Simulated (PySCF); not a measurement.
# C3H3N (E-propargylimine) at 6 levels

Aim: a comparison of 6 runs (HF/STO-3G, B3LYP/6-31G*, B2PLYP/def2-SVPD, BLYP/def2-SVPD, PBE/def2-SVPD, SCS-MP2/def2-SVPD) of C3H3N (E-propargylimine). 

The results are computed with PySCF 2.14.0.

2 further runs of the same task are left out: 2 set aside as unsound or not needed.

**1. Starting point**

C3H3N has 7 atoms, charge 0, and is taken as a singlet. As SMILES, `[H]/N=C/C#C`. The coordinates come from a GFN2-xTB relaxation.

Bond lengths: N2–C3 1.259 Å, C3–C4 1.417 Å, C4–C5 1.201 Å, H1–N2 1.018 Å, C3–H6 1.102 Å, C5–H7 1.050 Å. Angles: N2–C3–C4 120.9°, C3–C4–C5 177.6°, N2–C3–H6 125.8°, C4–C3–H6 113.3°, H1–N2–C3 115.4°, C4–C5–H7 179.2°.

**2. The energy at HF/STO-3G (run 1)**

Input file input.py:

```python
from pyscf import gto, scf

mol = gto.M(
    atom='''
H      1.481432    -3.906669     2.268748
N      0.212065    -2.834646     1.300547
C      0.972226    -0.666865     0.679923
C     -0.612895     1.010777    -0.676503
C     -1.885512     2.494401    -1.830086
H      2.849367     0.130637     1.099726
H     -3.016702     3.772385    -2.842375
''',
    max_memory=1860,
    basis='sto-3g',
    unit='bohr',
    verbose=4,
)

mf = scf.RHF(mol)
mf.conv_tol = 1e-10
mf.kernel()
if not mf.converged:
    mf = mf.newton().run(mf.mo_coeff, mf.mo_occ)

energy = mf.e_tot
print('Final energy', energy)
```

The run is started by

```
OMP_NUM_THREADS=1 python input.py
```

What it wrote:

```text
PySCF version 2.14.0

[INPUT] num. atoms = 7
[INPUT] num. electrons = 28
[INPUT] charge = 0
[INPUT] spin (= nelec alpha-beta = 2S) = 0
[INPUT] symmetry False subgroup None
[INPUT] Mole.unit = bohr
[INPUT] Symbol           X                Y                Z      unit          X                Y                Z       unit  Magmom
[INPUT]  1 H      0.783940053928  -2.067320205408   1.200569738920 AA    1.481432000000  -3.906669000000   2.268748000000 Bohr   0.0
[INPUT]  2 N      0.112219965234  -1.500030064226   0.688219834130 AA    0.212065000000  -2.834646000000   1.300547000000 Bohr   0.0
[INPUT]  3 C      0.514479843064  -0.352889760760   0.359799756780 AA    0.972226000000  -0.666865000000   0.679923000000 Bohr   0.0
[INPUT]  4 C     -0.324330066687   0.534880153722  -0.357989970719 AA   -0.612895000000   1.010777000000  -0.676503000000 Bohr   0.0
[INPUT]  5 C     -0.997769981316   1.319980164096  -0.968439805224 AA   -1.885512000000   2.494401000000  -1.830086000000 Bohr   0.0
[INPUT]  6 H      1.507820081947   0.069130123303   0.581949937456 AA    2.849367000000   0.130637000000   1.099726000000 Bohr   0.0
[INPUT]  7 H     -1.596369950537   1.996260172816  -1.504120074889 AA   -3.016702000000   3.772385000000  -2.842375000000 Bohr   0.0

nuclear repulsion = 90.9234364765865
number of shells = 15
number of NR pGTOs = 69
number of NR cGTOs = 23
basis = sto-3g
ecp = {}

******** <class 'pyscf.scf.hf.RHF'> ********
method = RHF
initial guess = minao
damping factor = 0
level_shift factor = 0
DIIS = <class 'pyscf.scf.diis.CDIIS'>
diis_start_cycle = 1
diis_space = 8
diis_damp = 0
SCF conv_tol = 1e-10
SCF conv_tol_grad = None
SCF max_cycles = 50
direct_scf = True
direct_scf_tol = 1e-13
Set gradient conv threshold to 1e-05
Initial guess from minao.
init E= -168.491403225077
  HOMO = -0.224352565540383  LUMO = 0.0897395033883428  gap/eV = 8.54688
cycle= 1 E= -167.468167169399  delta_E= 1.02  |g|= 0.449  |ddm|= 3.77
  HOMO = -0.258148443846809  LUMO = 0.240267373160039  gap/eV = 13.56259
cycle= 2 E= -167.528032873881  delta_E= -0.0599  |g|= 0.252  |ddm|= 0.845
  HOMO = -0.313138093201353  LUMO = 0.233491286242114  gap/eV = 14.87454
cycle= 3 E= -167.544661109993  delta_E= -0.0166  |g|= 0.0418  |ddm|= 0.299
  HOMO = -0.319579206968132  LUMO = 0.236433599888381  gap/eV = 15.12988
cycle= 4 E= -167.545670103199  delta_E= -0.00101  |g|= 0.0226  |ddm|= 0.109
  HOMO = -0.318485348792004  LUMO = 0.238101623725765  gap/eV = 15.14550
cycle= 5 E= -167.545833136412  delta_E= -0.000163  |g|= 0.00802  |ddm|= 0.0277
  HOMO = -0.317107563726071  LUMO = 0.238265437689059  gap/eV = 15.11247
cycle= 6 E= -167.545876539652  delta_E= -4.34e-05  |g|= 0.00186  |ddm|= 0.0226
  HOMO = -0.317498580717736  LUMO = 0.238312274737944  gap/eV = 15.12438
cycle= 7 E= -167.545880048829  delta_E= -3.51e-06  |g|= 0.000635  |ddm|= 0.00614
  HOMO = -0.31743792210237  LUMO = 0.238190326044605  gap/eV = 15.11941
cycle= 8 E= -167.545880777105  delta_E= -7.28e-07  |g|= 0.000221  |ddm|= 0.00275
  HOMO = -0.317458720618415  LUMO = 0.238216862507856  gap/eV = 15.12070
cycle= 9 E= -167.545880876922  delta_E= -9.98e-08  |g|= 3.96e-05  |ddm|= 0.00125
  HOMO = -0.317467028408503  LUMO = 0.238204831794689  gap/eV = 15.12060
cycle= 10 E= -167.545880879013  delta_E= -2.09e-09  |g|= 4.99e-06  |ddm|= 0.000179
  HOMO = -0.317467808968735  LUMO = 0.238206476276486  gap/eV = 15.12067
cycle= 11 E= -167.54588087903  delta_E= -1.69e-11  |g|= 1.06e-06  |ddm|= 1.29e-05
  HOMO = -0.317467657098535  LUMO = 0.238206418734702  gap/eV = 15.12066
Extra cycle  E= -167.54588087903  delta_E= -3.98e-13  |g|= 4.76e-07  |ddm|= 1.95e-06
converged SCF energy = -167.54588087903
Final energy -167.54588087903045
```

Run time: 0.7 s. Hardware: 1 thread of Arm Neoverse V1, shared host; peak memory 0.099 GiB.

**3. The energy at B3LYP/6-31G(d) (spherical functions) (run 2)**

Input file calc.py:

```python
from pyscf import gto, dft

system = gto.M(
    atom='''
H    0.783940  -2.067320   1.200570
N    0.112220  -1.500030   0.688220
C    0.514480  -0.352890   0.359800
C   -0.324330   0.534880  -0.357990
C   -0.997770   1.319980  -0.968440
H    1.507820   0.069130   0.581950
H   -1.596370   1.996260  -1.504120
''',
    basis='6-31g*',
    verbose=4,
    max_memory=1860,
)

calc0 = dft.RKS(system, xc='b3lyp')
calc0.grids.level = 5
calc0.conv_tol = 1e-10
calc0.kernel()
if not calc0.converged:
    calc0 = calc0.newton().run(calc0.mo_coeff, calc0.mo_occ)

etot = calc0.e_tot
print('E = %.10f Eh' % etot)
```

The run is started by

```
OMP_NUM_THREADS=1 python calc.py
```

What it wrote:

```text
PySCF version 2.14.0

[INPUT] num. atoms = 7
[INPUT] num. electrons = 28
[INPUT] charge = 0
[INPUT] spin (= nelec alpha-beta = 2S) = 0
[INPUT] symmetry False subgroup None
[INPUT] Mole.unit = angstrom
[INPUT] Symbol           X                Y                Z      unit          X                Y                Z       unit  Magmom
[INPUT]  1 H      0.783940000000  -2.067320000000   1.200570000000 AA    1.481431898092  -3.906668611836   2.268748493369 Bohr   0.0
[INPUT]  2 N      0.112220000000  -1.500030000000   0.688220000000 AA    0.212065065699  -2.834645878631   1.300547313448 Bohr   0.0
[INPUT]  3 C      0.514480000000  -0.352890000000   0.359800000000 AA    0.972226296566  -0.666865452098   0.679923459619 Bohr   0.0
[INPUT]  4 C     -0.324330000000   0.534880000000  -0.357990000000 AA   -0.612894873980   1.010776709507  -0.676503055333 Bohr   0.0
[INPUT]  5 C     -0.997770000000   1.319980000000  -0.968440000000 AA   -1.885512035307   2.494400689903  -1.830086368074 Bohr   0.0
[INPUT]  6 H      1.507820000000   0.069130000000   0.581950000000 AA    2.849366845142   0.130636766991   1.099726118191 Bohr   0.0
[INPUT]  7 H     -1.596370000000   1.996260000000  -1.504120000000 AA   -3.016702093472   3.772384673424  -2.842374858481 Bohr   0.0

nuclear repulsion = 90.9234373802034
number of shells = 30
number of NR pGTOs = 120
number of NR cGTOs = 62
basis = 6-31g*
ecp = {}

******** <class 'pyscf.dft.rks.RKS'> ********
method = RKS
initial guess = minao
damping factor = 0
level_shift factor = 0
DIIS = <class 'pyscf.scf.diis.CDIIS'>
diis_start_cycle = 1
diis_space = 8
diis_damp = 0
SCF conv_tol = 1e-10
SCF conv_tol_grad = None
SCF max_cycles = 50
direct_scf = True
direct_scf_tol = 1e-13
XC library pyscf.dft.libxc version 7.0.0
    S. Lehtola, C. Steigemann, M. J.T. Oliveira, and M. A.L. Marques.,  SoftwareX 7, 1–5 (2018)
XC functionals = b3lyp
    P. J. Stephens, F. J. Devlin, C. F. Chabalowski, and M. J. Frisch.,  J. Phys. Chem. 98, 11623 (1994)
radial grids:
    Treutler-Ahlrichs [JCP 102, 346 (1995); DOI:10.1063/1.469408] (M4) radial grids

becke partition: Becke, JCP 88, 2547 (1988); DOI:10.1063/1.454033
pruning grids: <function nwchem_prune>
grids dens level: 5
symmetrized grids: False
atomic radii adjust function: <function treutler_atomic_radii_adjust>
small_rho_cutoff = 0
Set gradient conv threshold to 1e-05
[... 1 set-up line as earlier in the session ...]
tot grids = 241672
init E= -171.271367845608
  HOMO = -0.314893019459558  LUMO = -0.119885716326989  gap/eV = 5.30642
cycle= 1 E= -170.717007365063  delta_E= 0.554  |g|= 0.435  |ddm|= 3.18
  HOMO = -0.186227029516668  LUMO = 0.0023383571753488  gap/eV = 5.13113
cycle= 2 E= -170.67044811104  delta_E= 0.0466  |g|= 0.634  |ddm|= 1.79
  HOMO = -0.261481505091407  LUMO = -0.0386008492602095  gap/eV = 6.06489
cycle= 3 E= -170.759158770961  delta_E= -0.0887  |g|= 0.148  |ddm|= 1.08
  HOMO = -0.267312199159579  LUMO = -0.0449291520668718  gap/eV = 6.05135
cycle= 4 E= -170.764725343679  delta_E= -0.00557  |g|= 0.0251  |ddm|= 0.165
  HOMO = -0.271010047081303  LUMO = -0.0447263883639697  gap/eV = 6.15749
cycle= 5 E= -170.764875168082  delta_E= -0.00015  |g|= 0.0101  |ddm|= 0.0328
  HOMO = -0.269941124598013  LUMO = -0.043872982316199  gap/eV = 6.15163
cycle= 6 E= -170.764896075529  delta_E= -2.09e-05  |g|= 0.00507  |ddm|= 0.0132
  HOMO = -0.270025297778479  LUMO = -0.043864933945299  gap/eV = 6.15414
cycle= 7 E= -170.764902251053  delta_E= -6.18e-06  |g|= 0.00123  |ddm|= 0.00494
  HOMO = -0.270106262366313  LUMO = -0.0439557459842939  gap/eV = 6.15387
cycle= 8 E= -170.764902614034  delta_E= -3.63e-07  |g|= 0.00013  |ddm|= 0.00112
  HOMO = -0.270121181496437  LUMO = -0.0439567856080503  gap/eV = 6.15425
cycle= 9 E= -170.764902618138  delta_E= -4.1e-09  |g|= 1.82e-05  |ddm|= 0.00015
  HOMO = -0.270121652690277  LUMO = -0.0439559442683519  gap/eV = 6.15428
cycle= 10 E= -170.764902618222  delta_E= -8.39e-11  |g|= 3.43e-06  |ddm|= 4.02e-05
  HOMO = -0.270122559473915  LUMO = -0.043956229396704  gap/eV = 6.15430
Extra cycle  E= -170.764902618218  delta_E= 3.69e-12  |g|= 5.71e-06  |ddm|= 9.05e-06
converged SCF energy = -170.764902618218
E = -170.7649026182 Eh
```

Wall time 9.9 s (1 thread of Arm Neoverse V1, shared host); peak memory 0.32 GiB.

Runs 3 to 4 aren't shown in full; the table further down has their settings and results.

**4. A single-point energy at PBE/def2-SVPD (run 5)**

Input file job.py:

```python
from pyscf import gto, dft

mol = gto.M(
    atom='''
H      0.783940    -2.067320     1.200570
N      0.112220    -1.500030     0.688220
C      0.514480    -0.352890     0.359800
C     -0.324330     0.534880    -0.357990
C     -0.997770     1.319980    -0.968440
H      1.507820     0.069130     0.581950
H     -1.596370     1.996260    -1.504120
''',
    max_memory=1860,
    basis='def2-svpd',
    spin=0,
    charge=0,
    verbose=4,
)

calc0 = dft.RKS(mol, xc='pbe')
calc0.conv_tol = 1e-10
calc0.grids.level = 5
calc0.kernel()
if not calc0.converged:
    calc0 = calc0.newton().run(calc0.mo_coeff, calc0.mo_occ)

etot = calc0.e_tot
print('E = %.10f Eh' % etot)
```

The run is started by

```
OMP_NUM_THREADS=1 python job.py
```

What it wrote:

```text
PySCF version 2.14.0

[... 80 lines left out ...]
converged SCF energy = -170.44130362607
E = -170.4413036261 Eh
```

Run time: 23 s. Hardware: 1 thread of Arm Neoverse V1, shared host; peak memory 0.53 GiB.

**5. The energy at SCS-MP2/def2-SVPD (run 6)**

Input file calc.py:

```python
from pyscf import gto, mp

mol = gto.M(
    atom='''
H      0.783940    -2.067320     1.200570
N      0.112220    -1.500030     0.688220
C      0.514480    -0.352890     0.359800
C     -0.324330     0.534880    -0.357990
C     -0.997770     1.319980    -0.968440
H      1.507820     0.069130     0.581950
H     -1.596370     1.996260    -1.504120
''',
    verbose=4,
    max_memory=1860,
    basis='def2-svpd',
)

myscf = mol.RHF()
myscf.conv_tol = 1e-10
myscf.kernel()
if not myscf.converged:
    myscf = myscf.newton().run(myscf.mo_coeff, myscf.mo_occ)

pt = mp.MP2(myscf, frozen=4).run()
etot = myscf.e_tot + 1.2 * pt.e_corr_os + pt.e_corr_ss / 3
print('E(%s) = %.9f' % ('SCS-MP2', etot))
```

The run is started by

```
OMP_NUM_THREADS=1 python calc.py
```

What it wrote:

```text
PySCF version 2.14.0

[INPUT] num. atoms = 7
[INPUT] num. electrons = 28
[INPUT] charge = 0
[INPUT] spin (= nelec alpha-beta = 2S) = 0
[INPUT] symmetry False subgroup None
[INPUT] Mole.unit = angstrom
[INPUT] Symbol           X                Y                Z      unit          X                Y                Z       unit  Magmom
[INPUT]  1 H      0.783940000000  -2.067320000000   1.200570000000 AA    1.481431898092  -3.906668611836   2.268748493369 Bohr   0.0
[INPUT]  2 N      0.112220000000  -1.500030000000   0.688220000000 AA    0.212065065699  -2.834645878631   1.300547313448 Bohr   0.0
[INPUT]  3 C      0.514480000000  -0.352890000000   0.359800000000 AA    0.972226296566  -0.666865452098   0.679923459619 Bohr   0.0
[INPUT]  4 C     -0.324330000000   0.534880000000  -0.357990000000 AA   -0.612894873980   1.010776709507  -0.676503055333 Bohr   0.0
[INPUT]  5 C     -0.997770000000   1.319980000000  -0.968440000000 AA   -1.885512035307   2.494400689903  -1.830086368074 Bohr   0.0
[INPUT]  6 H      1.507820000000   0.069130000000   0.581950000000 AA    2.849366845142   0.130636766991   1.099726118191 Bohr   0.0
[INPUT]  7 H     -1.596370000000   1.996260000000  -1.504120000000 AA   -3.016702093472   3.772384673424  -2.842374858481 Bohr   0.0

nuclear repulsion = 90.9234373802034
number of shells = 44
number of NR pGTOs = 150
number of NR cGTOs = 104
basis = def2-svpd
ecp = {}

******** <class 'pyscf.scf.hf.RHF'> ********
method = RHF
initial guess = minao
damping factor = 0
level_shift factor = 0
DIIS = <class 'pyscf.scf.diis.CDIIS'>
diis_start_cycle = 1
diis_space = 8
diis_damp = 0
SCF conv_tol = 1e-10
SCF conv_tol_grad = None
SCF max_cycles = 50
direct_scf = True
direct_scf_tol = 1e-13
Set gradient conv threshold to 1e-05
[... 1 set-up line as earlier in the session ...]
init E= -170.303803062244
  HOMO = -0.284417974101569  LUMO = -0.0173590906672061  gap/eV = 7.26704
cycle= 1 E= -169.51269321192  delta_E= 0.791  |g|= 0.453  |ddm|= 5.52
  HOMO = -0.40335161617194  LUMO = 0.0569986197832737  gap/eV = 12.52677
cycle= 2 E= -169.568075248976  delta_E= -0.0554  |g|= 0.235  |ddm|= 1.41
  HOMO = -0.394186586358697  LUMO = 0.0797816691683915  gap/eV = 12.89733
cycle= 3 E= -169.579908686883  delta_E= -0.0118  |g|= 0.07  |ddm|= 0.819
  HOMO = -0.389798038292787  LUMO = 0.088015178559476  gap/eV = 13.00196
cycle= 4 E= -169.581589935005  delta_E= -0.00168  |g|= 0.0221  |ddm|= 0.346
  HOMO = -0.390839840631608  LUMO = 0.0874593937201551  gap/eV = 13.01519
cycle= 5 E= -169.581760668775  delta_E= -0.000171  |g|= 0.00775  |ddm|= 0.11
  HOMO = -0.391114703840629  LUMO = 0.0873499498850769  gap/eV = 13.01969
cycle= 6 E= -169.581791316014  delta_E= -3.06e-05  |g|= 0.00376  |ddm|= 0.0304
  HOMO = -0.390727135175282  LUMO = 0.087949866589967  gap/eV = 13.02546
cycle= 7 E= -169.581802002333  delta_E= -1.07e-05  |g|= 0.0017  |ddm|= 0.017
  HOMO = -0.390660952622738  LUMO = 0.0879376576794488  gap/eV = 13.02333
cycle= 8 E= -169.58180409544  delta_E= -2.09e-06  |g|= 0.000487  |ddm|= 0.00943
  HOMO = -0.390668336442569  LUMO = 0.087924243382405  gap/eV = 13.02317
cycle= 9 E= -169.581804408173  delta_E= -3.13e-07  |g|= 0.000217  |ddm|= 0.00247
  HOMO = -0.390640014864504  LUMO = 0.0879241580820311  gap/eV = 13.02239
cycle= 10 E= -169.581804491642  delta_E= -8.35e-08  |g|= 9.23e-05  |ddm|= 0.000999
  HOMO = -0.390656849963223  LUMO = 0.087913516265048  gap/eV = 13.02256
cycle= 11 E= -169.581804507481  delta_E= -1.58e-08  |g|= 3.4e-05  |ddm|= 0.000435
  HOMO = -0.390654246573783  LUMO = 0.0879171376640713  gap/eV = 13.02259
cycle= 12 E= -169.581804509565  delta_E= -2.08e-09  |g|= 1.12e-05  |ddm|= 0.000177
  HOMO = -0.390656239868515  LUMO = 0.0879167016221389  gap/eV = 13.02263
cycle= 13 E= -169.581804509647  delta_E= -8.21e-11  |g|= 4.09e-06  |ddm|= 7.16e-05
  HOMO = -0.390656550016215  LUMO = 0.0879165821356702  gap/eV = 13.02264
Extra cycle  E= -169.58180450965  delta_E= -2.96e-12  |g|= 2.56e-06  |ddm|= 1.58e-05
converged SCF energy = -169.58180450965

******** <class 'pyscf.mp.mp2.RMP2'> ********
nocc = 10, nmo = 100
frozen orbitals 4
E(RMP2) = -170.145141961423  E_corr = -0.563337451772853
E(SCS-RMP2) = -170.133842025058  E_corr = -0.552037515407323
E_corr(same-spin) = -0.143039338523193
E_corr(oppo-spin) = -0.42029811324966
E(SCS-MP2) = -170.133842025
```

Wall time 3 s (1 thread of Arm Neoverse V1, shared host); peak memory 0.27 GiB.

**6. All runs side by side**

| run | level | integration grid | frozen core orbitals | energy (Eh) | dipole moment (D) of the reference | HOMO energy (eV) | LUMO energy (eV) | wall time |
| --- | --- | --- | --- | --- | --- | --- | --- | --- |
| 1 | HF/STO-3G | – | – | -167.545881 | 1.73 | -8.64 | 6.48 | 0.7 s |
| 2 | B3LYP/6-31G* (spherical functions) | 5 | – | -170.764903 | 1.76 | -7.35 | -1.20 | 9.9 s |
| 3 | B2PLYP/def2-SVPD | 5 | 4 | -170.483361 | 1.89 | -9.04 | -0.05 | 21 s |
| 4 | BLYP/def2-SVPD | 5 | – | -170.600157 | 1.75 | -6.30 | -2.39 | 20 s |
| 5 | PBE/def2-SVPD | 5 | – | -170.441304 | 1.73 | -6.38 | -2.53 | 23 s |
| 6 | SCS-MP2/def2-SVPD | – | 4 | -170.133842 | 1.98 | -10.63 | 2.39 | 3 s |

**7. Outcome**

```
                                          quantity          value
                               run 6: total energy  -170.13384 Eh
       run 6: dipole moment (Hartree–Fock density)         1.98 D
        run 6: HOMO energy (Hartree–Fock orbitals)      -10.63 eV
        run 6: LUMO energy (Hartree–Fock orbitals)        2.39 eV
      run 6: HOMO–LUMO gap (Hartree–Fock orbitals)       13.02 eV
run 6: correlation energy (4 core orbitals frozen)     -552.0 mEh
```

Over runs 1, 2, 3, 4, 5 the dipole moment (its size) runs from 1.73 D (HF/STO-3G) to 1.89 D (B2PLYP/def2-SVPD). The two ends differ in method and basis. A double hybrid's value is that of its SCF part. Over runs 1, 2, 3, 4, 5 the HOMO–LUMO gap runs from 3.85 eV (PBE/def2-SVPD) to 15.12 eV (HF/STO-3G). Totals of different functionals can't be ranked against each other. In run 1 the basis is minimal, so the values are rough. All runs together took 78 s, the longest 23 s.
